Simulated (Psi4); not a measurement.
# H2S (hydrogen sulfide) at wB97X/aug-cc-pVTZ, part 2 of 2

Psi4 1.11.

## 3. The distorted shape: a single-point energy at wB97X/aug-cc-pVTZ

The input, h2s.xyz:

```xyz
3
H2S
S      0.822132    -0.149665     0.438938
H      0.424532     1.128635     0.357438
H     -0.593400    -0.717100    -0.406300
```

The input, run.py:

```python
import numpy as np
from ase.calculators.psi4 import Psi4
from ase.io import read

a = read('h2s.xyz')
calc = Psi4(atoms=a, method='wb97x', basis='aug-cc-pVTZ', memory='1600MB', num_threads=1, charge=0, multiplicity=1, label='calc', reference='rks')
calc.psi4.set_options({'puream': True, 'e_convergence': 1e-09, 'd_convergence': 1e-08, 'scf_type': 'pk', 'dft_radial_points': 99, 'dft_spherical_points': 590})
a.calc = calc

print(f'energy: {a.get_potential_energy():.6f} eV')
```

On the command line:

```console
$ python run.py
```

calc.dat:

```text
=> Loading Basis Set <=

    Name: AUG-CC-PVTZ
    Role: ORBITAL
    Keyword: BASIS

         ---------------------------------------------------------
                                   SCF
                              RKS Reference
                        1 Threads,   1525 MiB Core
         ---------------------------------------------------------

  ==> Geometry <==

    Molecular point group: c1
    Full point group: C1

    Geometry (in Angstrom), charge = 0, multiplicity = 1:

       Center              X                  Y                   Z               Mass
    ------------   -----------------  -----------------  -----------------  -----------------
         S            0.053764116855    -0.021079010755     0.027480211108    31.972071174400
         H           -0.343835883145     1.257220989245    -0.054019788892     1.007825032230
         H           -1.361767883145    -0.588514010755    -0.817757788892     1.007825032230

  Running in c1 symmetry.

  Rotational constants: A =      9.68587  B =      5.62420  C =      3.55813 [cm^-1]
  Rotational constants: A = 290375.13093  B = 168609.32416  C = 106670.18030 [MHz]
  Nuclear repulsion =   11.404936181767495

  Charge       = 0
  Multiplicity = 1
  Electrons    = 18
  Nalpha       = 9
  Nbeta        = 9

  ==> Algorithm <==

  SCF Algorithm Type is PK.
  DIIS enabled.
  MOM disabled.
  Fractional occupation disabled.
  Guess Type is SAD.
  Energy threshold   = 1.00e-09
  Density threshold  = 1.00e-08
  Integral threshold = 1.00e-12

  ==> Primary Basis <==

  Basis Set: AUG-CC-PVTZ
    Blend: AUG-CC-PVTZ
    Number of shells: 34
    Number of basis functions: 96
    Number of Cartesian functions: 109
    Spherical Harmonics?: true
    Max angular momentum: 3

  ==> DFT Potential <==

   => LibXC <=

    Version 7.1.2

   => Composite Functional: WB97X <=

    wB97X Hyb-GGA Exchange-Correlation Functional

    Deriv               =              1
    GGA                 =           TRUE
    Meta                =          FALSE

    Exchange Hybrid     =           TRUE
    MP2 Hybrid          =          FALSE

   => Exchange-Correlation Functionals <=

    1.0000   wB97X range-separated functional

   => Exact (HF) Exchange <=

    0.8423            HF,LR [omega = 0.3000]
    0.1577               HF

   => LibXC Density Thresholds  <==

    XC_HYB_GGA_XC_WB97X:  1.00E-14

   => Molecular Quadrature <=

    Radial Scheme          =       TREUTLER
    Pruning Scheme         =           NONE
    Nuclear Scheme         =       TREUTLER

    Blocking Scheme        =         OCTREE
    BS radius alpha        =              1
    Pruning alpha          =              1
    Radial Points          =             99
    Spherical Points       =            590
    Total Points           =         171172
    Total Blocks           =           1305
    Max Points             =            256
    Max Functions          =             96
    Weights Tolerance      =       1.00E-15

  ==> Integral Setup <==

  Using in-core PK algorithm.
   Calculation information:
      Number of atoms:                   3
      Number of AO shells:              34
      Number of primitives:             86
      Number of atomic orbitals:       109
      Number of basis functions:        96

      Integral cutoff                 1.00e-12
      Number of threads:                 1

  Performing in-core PK
  Using 32524488 doubles for integral storage.
  We computed 177310 shell quartets total.
  Whereas there are 177310 unique shell quartets.

  Computing range-separated integrals for PK
  We computed 177310 wK shell quartets total.
  Whereas there are 177310 wK unique shell quartets.

  ==> DiskJK: Disk-Based J/K Matrices <==

    J tasked:                  Yes
    K tasked:                  Yes
    wK tasked:                 Yes
    Omega:               3.000E-01
    Memory [MiB]:              671
    Schwarz Cutoff:          1E-12

  Cached 100.0% of DFT collocation blocks in 0.461 [GiB].

  Minimum eigenvalue in the overlap matrix is 2.4680584076E-04.
  Reciprocal condition number of the overlap matrix is 3.9274431965E-05.
    Using symmetric orthogonalization.

  ==> Pre-Iterations <==

  SCF Guess: Superposition of Atomic Densities via on-the-fly atomic UHF (no occupation information).

   -------------------------
    Irrep   Nso     Nmo
   -------------------------
     A         96      96
   -------------------------
    Total      96      96
   -------------------------

  ==> Iterations <==

                        Total Energy        Delta E     RMS |[F,P]|

   @RKS iter SAD:  -398.96451523478322   -3.98965e+02   0.00000e+00
   @RKS iter   1:  -399.30323781775752   -3.38723e-01   3.20948e-03 DIIS/ADIIS
   @RKS iter   2:  -399.33678352064965   -3.35457e-02   2.29579e-03 DIIS/ADIIS
   @RKS iter   3:  -399.36072327384238   -2.39398e-02   1.27342e-04 DIIS/ADIIS
   @RKS iter   4:  -399.36098220369223   -2.58930e-04   3.40195e-05 DIIS
   @RKS iter   5:  -399.36099692093308   -1.47172e-05   1.04580e-05 DIIS
   @RKS iter   6:  -399.36099814362387   -1.22269e-06   1.91840e-06 DIIS
   @RKS iter   7:  -399.36099820041801   -5.67941e-08   2.83028e-07 DIIS
   @RKS iter   8:  -399.36099820205789   -1.63988e-09   5.35469e-08 DIIS
   @RKS iter   9:  -399.36099820211234   -5.44560e-11   1.25851e-08 DIIS
   @RKS iter  10:  -399.36099820211456   -2.21689e-12   3.19596e-09 DIIS
  Energy and wave function converged.

  ==> Post-Iterations <==

   Electrons on quadrature grid:
      Ntotal   =   18.0000000440 ; deviation = 4.397e-08

    Orbital Energies [Eh]
    ---------------------

    Doubly Occupied:

       1A    -88.897123     2A     -8.057869     3A     -6.021809
       4A     -6.018081     5A     -6.010492     6A     -0.847976
       7A     -0.517988     8A     -0.454363     9A     -0.366639

    Virtual:

      10A      0.005362    11A      0.047324    12A      0.068196
      13A      0.101362    14A      0.109403    15A      0.115120
      16A      0.139480    17A      0.178406    18A      0.191237
      19A      0.209668    20A      0.220718    21A      0.288070
      22A      0.320431    23A      0.328363    24A      0.337800
      25A      0.347978    26A      0.355092    27A      0.359737
      28A      0.391726    29A      0.502580    30A      0.524834
      31A      0.525269    32A      0.553806    33A      0.627922
      34A      0.629323    35A      0.643814    36A      0.689857
      37A      0.704132    38A      0.722579    39A      0.766131
      40A      0.802187    41A      0.812380    42A      0.829801
      43A      0.850215    44A      0.876043    45A      0.907140
      46A      0.932721    47A      0.950150    48A      0.979391
      49A      0.987443    50A      1.030972    51A      1.059453
      52A      1.087024    53A      1.112081    54A      1.166771
      55A      1.232885    56A      1.338625    57A      1.348942
      58A      1.448487    59A      1.529829    60A      1.535692
      61A      1.561090    62A      1.657372    63A      1.865320
      64A      1.948782    65A      1.950169    66A      2.028401
      67A      2.060040    68A      2.176213    69A      2.189936
      70A      2.195603    71A      2.209245    72A      2.213377
      73A      2.312096    74A      2.396762    75A      2.432249
      76A      2.468212    77A      2.719244    78A      3.112555
      79A      3.203431    80A      3.731236    81A      3.745996
      82A      3.758891    83A      3.766810    84A      3.869587
      85A      3.885848    86A      4.017813    87A      4.030410
      88A      4.128366    89A      4.131115    90A      4.253349
      91A      4.267704    92A      4.377800    93A      4.461837
      94A      4.738346    95A      4.838017    96A      6.479125

    Final Occupation by Irrep:
              A
    DOCC [     9 ]
    NA   [     9 ]
    NB   [     9 ]

  @RKS Final Energy:  -399.36099820211456

   => Energetics <=

    Nuclear Repulsion Energy =             11.4049361817674946
    One-Electron Energy =                -573.6629668908824442
    Two-Electron Energy =                 182.7501612595794427
    DFT Exchange-Correlation Energy =     -19.8531287525790852
    Empirical Dispersion Energy =           0.0000000000000000
    VV10 Nonlocal Energy =                  0.0000000000000000
    Total Energy =                       -399.3609982021145584

Computation Completed

Properties will be evaluated at   0.000000,   0.000000,   0.000000 [a0]

Properties computed using the SCF density matrix

 Multipole Moments:

 ------------------------------------------------------------------------------------
     Multipole            Electronic (a.u.)      Nuclear  (a.u.)        Total (a.u.)
 ------------------------------------------------------------------------------------

 L = 1.  Multiply by 2.5417464519 to convert [e a0] to [Debye]
 Dipole X            :          1.2691869           -1.5975327           -0.3283458
 Dipole Y            :         -0.4301954            0.6263361            0.1961407
 Dipole Z            :          0.6560240           -0.8165397           -0.1605157
 Magnitude           :                                                    0.4147860

 ------------------------------------------------------------------------------------

	total time  =         12 seconds =       0.20 minutes
```

Standard output:

```text
energy: -10867.166285 eV
```

It took 14 s on 1 thread of Intel Xeon 6975P-C (Granite Rapids), shared host; peak memory 1.2 GiB.

## 4. Results

What follows sums up all 2 parts.

At wB97X/aug-cc-pVTZ:

| quantity | value |
| --- | --- |
| first shape: total energy | -399.40633 Eh |
| first shape: dipole moment | 1.07 D |
| first shape: HOMO energy | -10.02 eV |
| first shape: LUMO energy | 0.94 eV |
| first shape: HOMO–LUMO gap | 10.95 eV |
| first shape: largest force on an atom | 0.136 eV/Å |
| distorted shape: total energy | -399.36100 Eh |
| distorted shape: dipole moment | 1.05 D |
| distorted shape: HOMO energy | -9.98 eV |
| distorted shape: LUMO energy | 0.15 eV |
| distorted shape: HOMO–LUMO gap | 10.12 eV |
| energy change with the S1–H3 bond stretched from 1.341 to 1.744 Å | 1.234 eV |

With the S1–H3 bond stretched from 1.341 to 1.744 Å the energy rises by 1.23 eV (28 kcal/mol). The first shape isn't relaxed at this level, so the change isn't measured from a minimum. The measured dipole moment is 0.97 D (NIST CCCBDB); the computed value is 0.10 D (11 %) too high.
